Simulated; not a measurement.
Ni, first-principles data

Ni:
```yaml
crystal:
  lattice:
    - [0.00000, 1.73178, 1.73178]
    - [1.73178, 0.00000, 1.73178]
    - [1.73178, 1.73178, 0.00000]
  atoms:
    - { symbol: Ni, position: [0.00000, 0.00000, 0.00000], spin: 0.7 }
```

Space group Fm-3m (No. 225), fcc (Cu type); conventional cell a = 3.464 Å, b = 3.464 Å, c = 3.464 Å, α = 90.00°, β = 90.00°, γ = 90.00°.

Method: the unnamed program at the PBEsol level (PAW). The cell and atoms are relaxed at this level. Other levels are named where they apply.

Cell and energy:

| Quantity | Value |
|---|---|
| Volume per atom | 10.39 Å³ |
| Density | 9.38 g/cm³ |

Electronic structure:

| Quantity | Value |
|---|---|
| Electronic character | metallic (no gap) |
| Density of states at the Fermi level | 1.6 states/eV per atom (mean over ±0.08 eV) |

Magnetism:

| Property | Value |
|---|---|
| Magnetic order | ferromagnetic |
| Net moment | 0.63 μB per atom |

Measured values beside these (the calculation is for a static lattice, so differences also hold thermal and zero-point effects unless the basis says static lattice):

| quantity | measured | PBEsol | basis and source |
|---|---|---|---|
| a (Å) | 3.508 | 3.464 | static lattice; 0 K; static lattice: zero-point anharmonic expansion removed; as given in Daniel Mejia-Rodriguez, S. B. Trickey, Physical review. B. (2018), arXiv:1807.09216 |

Symmetry was held in the PBEsol relaxation. Magnetic state: ferromagnetic, chosen from 3 collinear starts compared on coarse meshes (ties went to the first, and starts can fall back to one state), not a proven ground state. Textbook magnetic order: ferromagnetic.

Potentials: the earlier of the program's two PAW sets. The files were generated under PBE; for other functionals the program regenerates the frozen cores, and for LDA and PBEsol the local potential too.
